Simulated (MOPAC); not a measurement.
Input for MOPAC: PM6 on C2H6 (SMILES CC), a point of a torsion scan.

```
PM6 1SCF PRECISE CHARGE=0 THREADS=1
C2H6

C     -0.76110912 1     0.07930340 1    -0.01208773 1
C      0.76499320 1    -0.03677039 1     0.00559472 1
H     -1.19266567 1    -0.55682018 1    -0.78086539 1
H     -1.07823046 1     1.10275237 1    -0.19022739 1
H     -1.18248401 1    -0.23981081 1     0.93879722 1
H      1.22876600 1     0.83938366 1    -0.44064405 1
H      1.10121353 1    -0.91893266 1    -0.53160475 1
H      1.13395142 1    -0.10700447 1     1.02662856 1
```

Output:

```
*******************************************************************************
 **                                                                           **
 **                              MOPAC v23.2.5                                **
 **                                                                           **
 *******************************************************************************
 ** MOPAC's Digital Object Identifier: https://doi.org/10.5281/zenodo.6511958 **
 **                                                                           **
 ** Please cite the open-source release paper for use of this MOPAC version:  **
 ** J. E. Moussa and J. J. P. Stewart (2026)                                  **
 ** MOPAC: An open-source semiempirical molecular orbital program             **
 ** J. Open Source Softw., 11(119), 8025, https://doi.org/10.21105/joss.08025 **
 *******************************************************************************

                              PM6 CALCULATION RESULTS

 *******************************************************************************
 *  PM6        - The PM6 Hamiltonian to be used
 *
 *
 *
 *                 CHARGE ON SYSTEM = 0
 *
 *
 *
 *  PRECISE    - TIGHTER CRITERIA TO BE USED
 *  1SCF       - DO 1 SCF AND THEN STOP
 *  THREADS=1  - MULTI-THREADING NOT USED
 *  T=         - A TIME OF 172800.0 SECONDS REQUESTED
 *  DUMP=N     - RESTART FILE WRITTEN EVERY 7200.0 SECONDS REQUESTED
 *******************************************************************************
PM6 1SCF PRECISE CHARGE=0 THREADS=1
 C2H6

   ATOM   CHEMICAL          X               Y               Z
  NUMBER   SYMBOL      (ANGSTROMS)     (ANGSTROMS)     (ANGSTROMS)

     1       C         -0.76110912  *   0.07930340  *  -0.01208773  *
     2       C          0.76499320  *  -0.03677039  *   0.00559472  *
     3       H         -1.19266567  *  -0.55682018  *  -0.78086539  *
     4       H         -1.07823046  *   1.10275237  *  -0.19022739  *
     5       H         -1.18248401  *  -0.23981081  *   0.93879722  *
     6       H          1.22876600  *   0.83938366  *  -0.44064405  *
     7       H          1.10121353  *  -0.91893266  *  -0.53160475  *
     8       H          1.13395142  *  -0.10700447  *   1.02662856  *



          CARTESIAN COORDINATES

    NO.       ATOM           X           Y           Z

     1         C         -0.7611      0.0793     -0.0121
     2         C          0.7650     -0.0368      0.0056
     3         H         -1.1927     -0.5568     -0.7809
     4         H         -1.0782      1.1028     -0.1902
     5         H         -1.1825     -0.2398      0.9388
     6         H          1.2288      0.8394     -0.4406
     7         H          1.1012     -0.9189     -0.5316
     8         H          1.1340     -0.1070      1.0266

 General Reference for PM6:
 "Optimization of Parameters for Semiempirical Methods V: Modification of NDDO Approximations
 and Application to 70 Elements", J. J. P. Stewart, J. Mol. Mod., 13, 1173-1213 (2007)
 URL: https://link.springer.com/article/10.1007/s00894-007-0233-4

           Empirical Formula: C2 H6  =     8 atoms



      MOLECULAR POINT GROUP   :   C2


      RHF CALCULATION, NO. OF DOUBLY OCCUPIED LEVELS = 7


 -------------------------------------------------------------------------------
 PM6 1SCF PRECISE CHARGE=0 THREADS=1
 C2H6



     1SCF WAS SPECIFIED, SO BFGS WAS NOT USED
     SCF FIELD WAS ACHIEVED


                              PM6 CALCULATION
                                                       MOPAC v23.2.5 Linux




          FINAL HEAT OF FORMATION =        -14.82026 KCAL/MOL =     -62.00796 KJ/MOL


          COSMO AREA              =         77.00 SQUARE ANGSTROMS
          COSMO VOLUME            =         58.49 CUBIC ANGSTROMS

          IONIZATION POTENTIAL    =         11.939362 EV
          HOMO LUMO ENERGIES (EV) =        -11.939  4.475
          NO. OF FILLED LEVELS    =          7
          MOLECULAR WEIGHT        =         30.0694         POINT GROUP:  C2

          MOLECULAR DIMENSIONS (Angstroms)

            Atom       Atom       Distance
            H     7    H     4     2.99228
            H     8    H     3     2.73487
            H     6    H     5     2.61382


          SCF CALCULATIONS        =          1





   ATOM   CHEMICAL          X               Y               Z
  NUMBER   SYMBOL      (ANGSTROMS)     (ANGSTROMS)     (ANGSTROMS)

     1       C         -0.76110912  *   0.07930340  *  -0.01208773  *
     2       C          0.76499320  *  -0.03677039  *   0.00559472  *
     3       H         -1.19266567  *  -0.55682018  *  -0.78086539  *
     4       H         -1.07823046  *   1.10275237  *  -0.19022739  *
     5       H         -1.18248401  *  -0.23981081  *   0.93879722  *
     6       H          1.22876600  *   0.83938366  *  -0.44064405  *
     7       H          1.10121353  *  -0.91893266  *  -0.53160475  *
     8       H          1.13395142  *  -0.10700447  *   1.02662856  *

                             CARTESIAN COORDINATES

   1    C       -0.761109120     0.079303400    -0.012087730
   2    C        0.764993200    -0.036770390     0.005594720
   3    H       -1.192665670    -0.556820180    -0.780865390
   4    H       -1.078230460     1.102752370    -0.190227390
   5    H       -1.182484010    -0.239810810     0.938797220
   6    H        1.228766000     0.839383660    -0.440644050
   7    H        1.101213530    -0.918932660    -0.531604750
   8    H        1.133951420    -0.107004470     1.026628560


           Empirical Formula: C2 H6  =     8 atoms



      MOLECULAR POINT GROUP   :   C2


                  EIGENVALUES
 -27.18654 -21.82689 -15.09293 -15.01140 -13.03744 -12.02281 -11.93936   4.47536
   5.71729   5.76026   6.29675   6.34005   6.97006   6.99486


              NET ATOMIC CHARGES AND DIPOLE CONTRIBUTIONS

  ATOM NO.   TYPE          CHARGE      No. of ELECS.   s-Pop       p-Pop
    1          C          -0.423922        4.4239     1.07407     3.34985
    2          C          -0.423921        4.4239     1.07407     3.34985
    3          H           0.141466        0.8585     0.85853
    4          H           0.141764        0.8582     0.85824
    5          H           0.140691        0.8593     0.85931
    6          H           0.141458        0.8585     0.85854
    7          H           0.141774        0.8582     0.85823
    8          H           0.140691        0.8593     0.85931
 DIPOLE           X         Y         Z       TOTAL
 POINT-CHG.    -0.001    -0.004     0.020     0.020
 HYBRID        -0.000    -0.003     0.014     0.014
 SUM           -0.001    -0.006     0.034     0.034


          ATOMIC ORBITAL ELECTRON POPULATIONS

     Atom    s        px        py        pz
    1  C   1.07407   1.02185   1.16154   1.16647
    2  C   1.07407   1.02195   1.16201   1.16589
    3  H   0.85853
    4  H   0.85824
    5  H   0.85931
    6  H   0.85854
    7  H   0.85823
    8  H   0.85931

 **********************
 *                    *
 * JOB ENDED NORMALLY *
 *                    *
 **********************




 == MOPAC DONE ==
```

The run finished.

Cost: very roughly 0.04 core-seconds.
